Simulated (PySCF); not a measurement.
# O3 (ozone): B3LYP/STO-6G

What is the vertical ionisation energy of O3 (ozone) at B3LYP/STO-6G? Input form: a Python script.

Program for the calculation: PySCF 2.14.0.

17 further runs of the same task are left out: 8 that didn't finish, 9 set aside as unsound or not needed.

## (1) The molecule

O3 has 3 atoms, charge 0, and is taken as a singlet. As SMILES, `O=[O+][O-]`. The shape is that of a PBE0-D4/def2-TZVP optimisation.

Bond lengths: O1–O2 1.238 Å, O2–O3 1.238 Å. Angles: O1–O2–O3 118.4°.

## (2) The energy at B3LYP/STO-6G

input.py

```python
from pyscf import gto, dft

mol = gto.M(
    atom='O 0.848700 -0.535900 0.409500; O -0.228900 -0.317600 -0.159400; O -0.619800 0.853500 -0.250100',
    basis='sto-6g',
    charge=0,
    spin=0,
    max_memory=1860,
    verbose=4,
)

mf = dft.RKS(mol, xc='b3lyp')
mf.grids.level = 5
mf.conv_tol = 1e-10
mf.kernel()
if not mf.converged:
    mf = mf.newton().run(mf.mo_coeff, mf.mo_occ)

e_tot = mf.e_tot
print(f'total energy: {e_tot:.8f} hartree')
```

Started as:

```console
$ OMP_NUM_THREADS=1 python input.py
```

Output:

```text
PySCF version 2.14.0

[INPUT] num. atoms = 3
[INPUT] num. electrons = 24
[INPUT] charge = 0
[INPUT] spin (= nelec alpha-beta = 2S) = 0
[INPUT] symmetry False subgroup None
[INPUT] Mole.unit = angstrom
[INPUT] Symbol           X                Y                Z      unit          X                Y                Z       unit  Magmom
[INPUT]  1 O      0.848700000000  -0.535900000000   0.409500000000 AA    1.603810561918  -1.012704230154   0.773842848009 Bohr   0.0
[INPUT]  2 O     -0.228900000000  -0.317600000000  -0.159400000000 AA   -0.432558309913  -0.600177017162  -0.301222344256 Bohr   0.0
[INPUT]  3 O     -0.619800000000   0.853500000000  -0.250100000000 AA   -1.171252252005   1.612881247316  -0.472620503754 Bohr   0.0

nuclear repulsion = 70.6416483617444
number of shells = 9
number of NR pGTOs = 90
number of NR cGTOs = 15
basis = sto-6g
ecp = {}

******** <class 'pyscf.dft.rks.RKS'> ********
method = RKS
initial guess = minao
damping factor = 0
level_shift factor = 0
DIIS = <class 'pyscf.scf.diis.CDIIS'>
diis_start_cycle = 1
diis_space = 8
diis_damp = 0
SCF conv_tol = 1e-10
SCF conv_tol_grad = None
SCF max_cycles = 50
direct_scf = True
direct_scf_tol = 1e-13
XC library pyscf.dft.libxc version 7.0.0
    S. Lehtola, C. Steigemann, M. J.T. Oliveira, and M. A.L. Marques.,  SoftwareX 7, 1–5 (2018)
XC functionals = b3lyp
    P. J. Stephens, F. J. Devlin, C. F. Chabalowski, and M. J. Frisch.,  J. Phys. Chem. 98, 11623 (1994)
radial grids:
    Treutler-Ahlrichs [JCP 102, 346 (1995); DOI:10.1063/1.469408] (M4) radial grids

becke partition: Becke, JCP 88, 2547 (1988); DOI:10.1063/1.454033
pruning grids: <function nwchem_prune>
grids dens level: 5
symmetrized grids: False
atomic radii adjust function: <function treutler_atomic_radii_adjust>
small_rho_cutoff = 0
Set gradient conv threshold to 1e-05
Initial guess from minao.
tot grids = 128936
init E= -225.178700636089
  HOMO = -0.267196881209054  LUMO = -0.14871923802944  gap/eV = 3.22394
cycle= 1 E= -224.30205761532  delta_E= 0.877  |g|= 0.783  |ddm|= 2.93
  HOMO = -0.131804631621067  LUMO = -0.039377626747713  gap/eV = 2.51507
cycle= 2 E= -224.144833213791  delta_E= 0.157  |g|= 1.01  |ddm|= 1.95
  HOMO = -0.175623761759596  LUMO = -0.0357481832077849  gap/eV = 3.80621
cycle= 3 E= -224.460331278081  delta_E= -0.315  |g|= 0.0518  |ddm|= 1.23
  HOMO = -0.177595846293249  LUMO = -0.0366451707340897  gap/eV = 3.83546
cycle= 4 E= -224.461066734188  delta_E= -0.000735  |g|= 0.0033  |ddm|= 0.0534
  HOMO = -0.177895851355095  LUMO = -0.036973371804238  gap/eV = 3.83470
cycle= 5 E= -224.461060222551  delta_E= 6.51e-06  |g|= 0.00537  |ddm|= 0.00831
  HOMO = -0.177908840530136  LUMO = -0.0369814982571626  gap/eV = 3.83483
cycle= 6 E= -224.461069426359  delta_E= -9.2e-06  |g|= 0.000728  |ddm|= 0.0069
  HOMO = -0.177895016325387  LUMO = -0.0369615625556221  gap/eV = 3.83499
cycle= 7 E= -224.461069574839  delta_E= -1.48e-07  |g|= 7.16e-05  |ddm|= 0.00079
  HOMO = -0.177895294868706  LUMO = -0.0369603131212789  gap/eV = 3.83504
cycle= 8 E= -224.461069576163  delta_E= -1.32e-09  |g|= 3.65e-06  |ddm|= 7.9e-05
  HOMO = -0.177895232314953  LUMO = -0.0369603155400912  gap/eV = 3.83503
cycle= 9 E= -224.461069576166  delta_E= -3.41e-12  |g|= 1.92e-07  |ddm|= 3.21e-06
  HOMO = -0.17789522497354  LUMO = -0.036960325564122  gap/eV = 3.83503
Extra cycle  E= -224.461069576166  delta_E= 1.71e-13  |g|= 3.26e-07  |ddm|= 4.93e-07
converged SCF energy = -224.461069576166
total energy: -224.46106958 hartree
```

Run time: 2.3 s. Hardware: 1 thread of Arm Neoverse V1, shared host; peak memory 0.18 GiB.

## (3) The doublet cation

input.py

```python
from pyscf import gto, dft

molecule = gto.M(
    atom=[
    ('O', (0.848700, -0.535900, 0.409500)),
    ('O', (-0.228900, -0.317600, -0.159400)),
    ('O', (-0.619800, 0.853500, -0.250100)),
],
    verbose=3,
    basis='sto-6g',
    spin=1,
    charge=1,
    max_memory=1860,
)

calc0 = dft.UKS(molecule, xc='b3lyp')
calc0.conv_tol = 1e-10
calc0.grids.level = 5
calc0.kernel()
if not calc0.converged:
    calc0 = calc0.newton().run(calc0.mo_coeff, calc0.mo_occ)

energy = calc0.e_tot
print('E = %.10f Eh' % energy)
```

Started as:

```console
$ OMP_NUM_THREADS=1 python input.py
```

Output:

```text
WARN: HOMO -0.267196881209058 >= LUMO -0.267196881209059

converged SCF energy = -224.097438264606  <S^2> = 0.75737769  2S+1 = 2.0073641
E = -224.0974382646 Eh
```

It took 3.9 s on 1 thread of Arm Neoverse V1, shared host; peak memory 0.19 GiB.

## (4) What came out

Level: B3LYP/STO-6G.

| quantity | value |
| --- | --- |
| singlet O3: total energy | -224.46107 Eh |
| singlet O3: dipole moment | 0.37 D |
| singlet O3: HOMO energy | -4.84 eV |
| singlet O3: LUMO energy | -1.01 eV |
| singlet O3: HOMO–LUMO gap | 3.84 eV |
| doublet cation: total energy | -224.09744 Eh |
| doublet cation: HOMO energy (highest over α and β) | -17.53 eV |
| doublet cation: LUMO energy (lowest over α and β) | -14.90 eV |
| doublet cation: ⟨S²⟩ | 0.757 |
| vertical ionisation energy (to the doublet cation) | 9.895 eV |

The vertical ionisation energy comes to 9.89 eV (228 kcal/mol). The negative HOMO energy of the first species, 4.84 eV, lies 5.05 eV below that difference. In a minimal basis such a difference can be off by several eV, whatever the method. Mulliken charges (singlet O3) run from -0.07 on O1 to +0.14 on O2.
